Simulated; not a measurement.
**Question.** CdCl$_{2}$ in space group R-3m (No. 166; Cd on 3a, Cl on 6c) is relaxed with plane-wave PAW PBE. What lattice parameters of the conventional cell result?

**Answer.** a = 3.908 Å, c = 20.250 Å.

**Question.** Give the free coordinates with the occupied sites.

**Answer.** In one choice of origin and axes:

```csv
atom,site,symmetry,x,y,z
Cd,3a,-3m,0.0000,0.0000,0.0000
Cl,6c,3m,0.0000,0.0000,0.2625
```

**Question.** Is it a metal or does it have a gap at this level?

**Answer.** A gap of 3.65 eV.

Measured, for comparison: gap (eV) 5.70 [compiled measured gap; temperature not stated; as given in Manish Kothakonda, Aaron D. Kaplan, Eric B. Isaacs et al., ACS Materials Au (2022), arXiv:2208.02841] against 3.65 (no spin–orbit coupling). The calculation is for a static lattice.

A made-up cell: these elements were put on the sites of a structure type; the Crystallography Open Database files this formula in space group No. 166, but the cells were not matched. Its standing as an ambient phase is unchecked. Symmetry was held in the PBE relaxation; its stability against distortions is not shown here. The volume lies over 15 % above that of the usual cell of this phase: another minimum, or an error of the functional. A crystal of weakly bound layers computed without a dispersion correction: the cell and the soft elastic constants depend strongly on that. Spin–orbit coupling is left out wherever it is not named.

Potentials: the later of the program's two PAW sets.
